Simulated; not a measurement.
**Work function of Cd(0001) slab by several functionals**

All runs by the program (plane waves, PAW, no spin-orbit coupling): 8 layers on the in-plane lattice of PBE, ions relaxed at each level. That lattice is too wide for LDA, whose layers draw much closer together than PBE's, and to a lesser degree for PBEsol, so the work functions differ by strain as well as by functional. Costs are for the whole relaxation, which took 12 steps with LDA, 6 with PBEsol and 3 each with PBE and r2SCAN, so they don't compare the functionals step for step.

```json
[
 {"level": "LDA", "work function (eV)": "4.30", "rough cost against PBE (one kind of shared host)": "about 3 times"},
 {"level": "PBE", "work function (eV)": "?", "rough cost against PBE (one kind of shared host)": "1"},
 {"level": "PBEsol", "work function (eV)": "?", "rough cost against PBE (one kind of shared host)": "within a factor of 2"},
 {"level": "r2SCAN", "work function (eV)": "3.90", "rough cost against PBE (one kind of shared host)": "about 2 times"}
]
```

Fill in the missing entries.


- PBE, work function (eV): 3.84
- PBEsol, work function (eV): 4.00

Which level lies nearest to measurement, and on which side does PBE miss?

Measured (a polycrystalline sample, not this face): 4.22 eV (measured; Vázquez-Parga, Fernández-Martínez, Viñes, J. Chem. Theory Comput. (2023), doi:10.1021/acs.jctc.3c00612, Supporting Information (CC BY)). Misses: LDA +0.08, PBE -0.38, PBEsol -0.22, r2SCAN -0.32 eV. Nearest is LDA, and PBE is too low. But LDA's slab is strongly strained on PBE's lattice, so its small miss doesn't show that LDA is the better functional here, and measured values of one face scatter by 0.1 eV or more.

The program is a code for electronic structure.
